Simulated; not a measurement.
Question: Ca (fcc (Cu type), Fm-3m) is relaxed with PBE in a plane-wave PAW code. What lattice parameters of the conventional cell result?

Answer: a = 5.526 Å.

Measured, for comparison: a (Å) 5.553 [static lattice; 0 K; as given in Gábor I. Csonka, John P. Perdew, Adrienn Ruzsinszky et al., Physical Review B (2009), arXiv:0903.4037] against 5.526. The calculation is for a static lattice.

The cell was relaxed with PBE under the symmetry of its start.

Potentials: the later of the program's two PAW sets.
